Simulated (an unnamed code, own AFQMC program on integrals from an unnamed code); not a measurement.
# BHO (singlet): AFQMC on the coupled-cluster ladder, cc-pVQZ

Aim: compute BHO (singlet) with auxiliary-field quantum Monte Carlo on the same integrals as coupled cluster, and set the energies side by side.

The runs use the unnamed code, Gaussian basis, and an in-house AFQMC program on its integrals; all values are calculated; cc-pVQZ, frozen cores.

To be run: PBE (unrestricted); CCSD(T) on RHF; r2SCAN (unrestricted); CCSD(T) on RHF; PBE0 (unrestricted); CCSD(T) on RHF; B3LYP (unrestricted); wB97M-V (unrestricted); B2PLYP (unrestricted); Phaseless AFQMC, CISD trial on RHF; Phaseless AFQMC, single-determinant trial on RHF; Free-projection AFQMC, CISD trial on RHF; UHF.

## Step 1: The geometry

The geometry is a PBE0/def2-TZVP stationary point (not a proven minimum).

3 atoms, charge 0, spin multiplicity 1.

Atoms are counted from 1 here; the program's logs count them from 0.

Bond lengths: B1–O2 1.272 Å, O2–H3 0.952 Å. Angles: B1–O2–H3 180.0°.

## Step 2: PBE (unrestricted)

Input file in.yaml:

```yaml
crystal:
  periodic: [false, false, false]
  atoms:
    - {symbol: B, position_ang: [0.000000, 0.000000, 1.165459]}
    - {symbol: O, position_ang: [0.000000, 0.000000, -0.106612]}
    - {symbol: H, position_ang: [0.000000, 0.000000, -1.058847]}
basis:
  gaussian: {orbitals: cc-pVQZ}
magnetization: {spin_polarized: true, initial_magnetization: 0}
hamiltonian: {xc: {name: PBE}}
output: {orbitals: {seedname: orbitals}}
```

Started as:

```
dft run in.yaml --threads 1 --pin off --events-out ev --progress --plain --max-ram 5632MiB --backend cpu
```

Standard output:

```text
Functional definition: PBE
  name "PBE"
  cite "Perdew, Burke & Ernzerhof, Phys. Rev. Lett. 77, 3865 (1996) doi:10.1103/PhysRevLett.77.3865"
  parent pbe
  parameter kappa = 0.804
  parameter beta = 0.06672455060314922
  exchange = pbe_x(kappa = kappa, mu = beta*pi^2/3)
  correlation = pbe_c(beta = beta)
421 factors; their error is unknown
mean field evaluation 1: about -2731.2630 eV, gradient 4.0e1 eV
mean field evaluation 2: about -2708.9734 eV, gradient 8.5e1 eV
mean field evaluation 4: about -2736.0997 eV, gradient 3.9e0 eV
mean field evaluation 8: about -2736.1758 eV, gradient 7.5e-3 eV
mean field -2736.17578663 eV, -100.5526055120 hartree, gradient 7.5e-6 eV, S^2 0.000000; 0 other end points of the search recorded, 0 dependent functions left out
reference -2736.17581361 eV, -100.5526065034 hartree; 7, 7 occupied and 133, 133 virtual orbitals, 421 factors
Total energy: -2736.17581361 eV, -100.5526065034 hartree
```

Wall time 1.1 s (1 thread of AMD EPYC 7R13 (Zen 3), shared host); peak memory 0.73 GiB.

From the report: ⟨S²⟩ of the determinant 0.000 (pure singlet: 0.00).

## Step 3: CCSD(T) on RHF

Edit in.yaml of step 2 so:

```diff
@@ -8,4 +8,3 @@
   gaussian: {orbitals: cc-pVQZ}
-magnetization: {spin_polarized: true, initial_magnetization: 0}
-hamiltonian: {xc: {name: PBE}}
-output: {orbitals: {seedname: orbitals}}
+magnetization: {spin_polarized: false}
+correlation: {method: ccsd_t, electrons: outside_noble_gas, hamiltonian_folder: ham}
```

Started as:

```
dft run in.yaml --threads 1 --pin off --events-out ev --progress --plain --max-ram 16896MiB --backend cuda --devices 0, --max-vram 18GiB
```

Standard output, shortened:

```text
Functional definition: HF
  name "HF"
  cite "Fock, Z. Phys. 61, 126 (1930) doi:10.1007/BF01340294"
  parent pbe
[...]
856 factors; integrals over basis functions are off by at most 1.3e-3 eV
[...]
mean field -2725.03628410 eV, -100.1432363448 hartree, gradient 1.2e-6 eV, S^2 0.000000; 0 other end points of the search recorded, 0 dependent functions left out
2 core orbitals not correlated: weight in the atoms' cores, before any rotation towards them, 1.000 or more for the frozen orbitals, at most 0.000 for the correlated occupied ones
reference -2725.03628410 eV, -100.1432363448 hartree; 5, 5 occupied and 133, 133 virtual orbitals, 856 factors
second order -9.21203286 eV of doubles, -0.00000000 eV of singles
cycle   1  -9.17185371 eV  change    4.0e-2 eV  update   7.5e-2
[...]
cycle   9  -9.49558343 eV  change   -6.7e-6 eV  update   1.2e-5
perturbative correction -0.38372553 eV, -0.0141016530 hartree
Total energy: -2734.91559306 eV, -100.5062942525 hartree
```

Wall time 2.5 s (1 × NVIDIA H100 80GB HBM3 with 1 thread of AMD EPYC 7R13 (Zen 3), shared host); peak host memory 0.84 GiB.

From the report: correlation -9.8793 eV; T1 0.015; largest double amplitude 0.07.

This run also writes the integrals to the folder ham.

## Step 4: r2SCAN (unrestricted)

Edit in.yaml of step 3 so:

```diff
@@ -8,3 +8,3 @@
   gaussian: {orbitals: cc-pVQZ}
-magnetization: {spin_polarized: false}
-correlation: {method: ccsd_t, electrons: outside_noble_gas, hamiltonian_folder: ham}
+magnetization: {spin_polarized: true, initial_magnetization: 0}
+hamiltonian: {xc: {name: r2SCAN}}
```

Started as:

```
dft run in.yaml --threads 1 --pin off --events-out ev --progress --plain --max-ram 5632MiB --backend cpu
```

Standard output:

```text
Functional definition: r2SCAN
  name "r2SCAN"
  cite "Furness, Kaplan, Ning, Perdew & Sun, J. Phys. Chem. Lett. 11, 8208 (2020) doi:10.1021/acs.jpclett.0c02405"
  cite "Furness, Kaplan, Ning, Perdew & Sun, J. Phys. Chem. Lett. 11, 9248 (2020) doi:10.1021/acs.jpclett.0c03077"
  parent r2scan
  parameter k0 = 0.174
  parameter k1 = 0.065
  parameter a1 = 4.9479
  exchange = r2scan_x(k0 = k0, k1 = k1, a1 = a1)
  correlation = r2scan_c
421 factors; their error is unknown
mean field evaluation 1: about -2733.8033 eV, gradient 3.7e1 eV
mean field evaluation 2: about -2720.0854 eV, gradient 7.1e1 eV
mean field evaluation 4: about -2737.9110 eV, gradient 2.2e0 eV
mean field evaluation 8: about -2737.9287 eV, gradient 8.6e-3 eV
mean field evaluation 16: about -2736.3367 eV, gradient 7.1e0 eV
mean field -2737.92867432 eV, -100.6170229464 hartree, gradient 8.6e-5 eV, S^2 0.000000; 1 other end points of the search recorded, 0 dependent functions left out
reference -2737.92868455 eV, -100.6170233223 hartree; 7, 7 occupied and 133, 133 virtual orbitals, 421 factors
Total energy: -2737.92868455 eV, -100.6170233223 hartree
```

Wall time 2.2 s (1 thread of AMD EPYC 7R13 (Zen 3), shared host); peak memory 0.73 GiB.

From the report: ⟨S²⟩ of the determinant 0.000 (pure singlet: 0.00).

## Step 5: CCSD(T) on RHF

Edit in.yaml of step 4 so:

```diff
@@ -7,4 +7,4 @@
 basis:
-  gaussian: {orbitals: cc-pVQZ}
-magnetization: {spin_polarized: true, initial_magnetization: 0}
-hamiltonian: {xc: {name: r2SCAN}}
+  gaussian: {orbitals: def2-TZVPP}
+magnetization: {spin_polarized: false}
+correlation: {method: ccsd_t, electrons: outside_noble_gas}
```

Started as:

```
dft run in.yaml --threads 1 --pin off --events-out ev --progress --plain --max-ram 16896MiB --backend cuda --devices 0, --max-vram 18GiB
```

Standard output, shortened:

```text
Functional definition: HF
  name "HF"
  cite "Fock, Z. Phys. 61, 126 (1930) doi:10.1007/BF01340294"
  parent pbe
[...]
479 factors; integrals over basis functions are off by at most 1.3e-3 eV
[...]
mean field -2724.94317202 eV, -100.1398145390 hartree, gradient 1.0e-6 eV, S^2 0.000000; 0 other end points of the search recorded, 0 dependent functions left out
2 core orbitals not correlated: weight in the atoms' cores, before any rotation towards them, 1.000 or more for the frozen orbitals, at most 0.000 for the correlated occupied ones
reference -2724.94317202 eV, -100.1398145390 hartree; 5, 5 occupied and 69, 69 virtual orbitals, 479 factors
second order -8.49770740 eV of doubles, -0.00000000 eV of singles
cycle   1  -8.56611759 eV  change   -6.8e-2 eV  update   7.6e-2
[...]
cycle   9  -8.88577382 eV  change   -2.5e-6 eV  update   1.1e-5
perturbative correction -0.33838801 eV, -0.0124355302 hartree
Total energy: -2734.16733386 eV, -100.4787962342 hartree
```

It took 1.3 s on 1 × NVIDIA H100 80GB HBM3 with 1 thread of AMD EPYC 7R13 (Zen 3), shared host; peak host memory 0.81 GiB.

From the report: correlation -9.2242 eV; T1 0.016; largest double amplitude 0.07.

## Step 6: PBE0 (unrestricted)

Edit in.yaml of step 5 so:

```diff
@@ -7,4 +7,5 @@
 basis:
-  gaussian: {orbitals: def2-TZVPP}
-magnetization: {spin_polarized: false}
-correlation: {method: ccsd_t, electrons: outside_noble_gas}
+  gaussian: {orbitals: cc-pVQZ}
+magnetization: {spin_polarized: true, initial_magnetization: 0}
+hamiltonian: {xc: {name: PBE0}}
+output: {orbitals: {seedname: orbitals}}
```

Started as:

```
dft run in.yaml --threads 1 --pin off --events-out ev --progress --plain --max-ram 5632MiB --backend cpu
```

Standard output:

```text
Functional definition: PBE0
  name "PBE0"
  cite "Adamo & Barone, J. Chem. Phys. 110, 6158 (1999) doi:10.1063/1.478522"
  cite "Perdew, Burke & Ernzerhof, Phys. Rev. Lett. 77, 3865 (1996) doi:10.1103/PhysRevLett.77.3865"
  parent pbe
  parameter a = 0.25
  parameter kappa = 0.804
  parameter beta = 0.06672455060314922
  exchange = (1 - a)*pbe_x(kappa = kappa, mu = beta*pi^2/3) + a*exact_x
  correlation = pbe_c(beta = beta)
426 factors; their error is unknown
mean field evaluation 1: about -2732.7127 eV, gradient 3.4e1 eV
mean field evaluation 2: about -2726.4238 eV, gradient 5.4e1 eV
mean field evaluation 4: about -2736.2542 eV, gradient 1.1e0 eV
mean field evaluation 8: about -2736.2550 eV, gradient 1.0e-1 eV
mean field -2736.25496911 eV, -100.5555154147 hartree, gradient 8.3e-6 eV, S^2 0.000000; 0 other end points of the search recorded, 0 dependent functions left out
reference -2736.25498993 eV, -100.5555161795 hartree; 7, 7 occupied and 133, 133 virtual orbitals, 426 factors
Total energy: -2736.25498993 eV, -100.5555161795 hartree
```

It took 1.4 s on 1 thread of AMD EPYC 7R13 (Zen 3), shared host; peak memory 0.73 GiB.

From the report: ⟨S²⟩ of the determinant 0.000 (pure singlet: 0.00).

## Step 7: CCSD(T) on RHF

Input file in.yaml:

```yaml
crystal:
  periodic: [false, false, false]
  atoms:
    - {symbol: B, position_ang: [0.000000, 0.000000, 1.165459]}
    - {symbol: O, position_ang: [0.000000, 0.000000, -0.106612]}
    - {symbol: H, position_ang: [0.000000, 0.000000, -1.058847]}
basis:
  gaussian: {orbitals: "def2-QZVPP.json"}
magnetization: {spin_polarized: false}
correlation: {method: ccsd_t, electrons: outside_noble_gas}
```

Started as:

```
dft run in.yaml --threads 1 --pin off --events-out ev --progress --plain --max-ram 16896MiB --backend cuda --devices 0, --max-vram 18GiB
```

Standard output, shortened:

```text
Functional definition: HF
  name "HF"
  cite "Fock, Z. Phys. 61, 126 (1930) doi:10.1007/BF01340294"
  parent pbe
[...]
894 factors; integrals over basis functions are off by at most 1.3e-3 eV
[...]
mean field -2725.07476898 eV, -100.1446506379 hartree, gradient 1.4e-6 eV, S^2 0.000000; 0 other end points of the search recorded, 0 dependent functions left out
2 core orbitals not correlated: weight in the atoms' cores, before any rotation towards them, 1.000 or more for the frozen orbitals, at most 0.000 for the correlated occupied ones
reference -2725.07476898 eV, -100.1446506379 hartree; 5, 5 occupied and 137, 137 virtual orbitals, 894 factors
second order -9.18156493 eV of doubles, -0.00000000 eV of singles
cycle   1  -9.14453134 eV  change    3.7e-2 eV  update   7.5e-2
[...]
cycle  10  -9.46842488 eV  change    6.2e-6 eV  update   4.3e-6
perturbative correction -0.38319440 eV, -0.0140821344 hartree
Total energy: -2734.92638826 eV, -100.5066909689 hartree
```

It took 1.7 s on 1 × NVIDIA H100 80GB HBM3 with 1 thread of AMD EPYC 7R13 (Zen 3), shared host; peak host memory 0.83 GiB.

From the report: correlation -9.8516 eV; T1 0.015; largest double amplitude 0.07.

## Step 8: B3LYP (unrestricted)

Edit in.yaml of step 7 so:

```diff
@@ -7,4 +7,4 @@
 basis:
-  gaussian: {orbitals: "def2-QZVPP.json"}
-magnetization: {spin_polarized: false}
-correlation: {method: ccsd_t, electrons: outside_noble_gas}
+  gaussian: {orbitals: cc-pVQZ}
+magnetization: {spin_polarized: true, initial_magnetization: 0}
+hamiltonian: {xc: {name: B3LYP}}
```

Started as:

```
dft run in.yaml --threads 1 --pin off --events-out ev --progress --plain --max-ram 5632MiB --backend cpu
```

Standard output, shortened:

```text
Functional definition: B3LYP
  name "B3LYP"
  cite "Stephens, Devlin, Chabalowski & Frisch, J. Phys. Chem. 98, 11623 (1994) doi:10.1021/j100096a001"
  cite "Becke, Phys. Rev. A 38, 3098 (1988) doi:10.1103/PhysRevA.38.3098"
  cite "Lee, Yang & Parr, Phys. Rev. B 37, 785 (1988) doi:10.1103/PhysRevB.37.785"
  cite "Vosko, Wilk & Nusair, Can. J. Phys. 58, 1200 (1980) doi:10.1139/p80-159"
[...]
421 factors; their error is unknown
[...]
mean field -2739.72335939 eV, -100.6829764066 hartree, gradient 5.8e-5 eV, S^2 0.000000; 0 other end points of the search recorded, 0 dependent functions left out
reference -2739.72352918 eV, -100.6829826460 hartree; 7, 7 occupied and 133, 133 virtual orbitals, 421 factors
Total energy: -2739.72352918 eV, -100.6829826460 hartree
```

It took 1.6 s on 1 thread of AMD EPYC 7R13 (Zen 3), shared host; peak memory 0.73 GiB.

From the report: ⟨S²⟩ of the determinant 0.000 (pure singlet: 0.00).

[end of part 1 of 2]
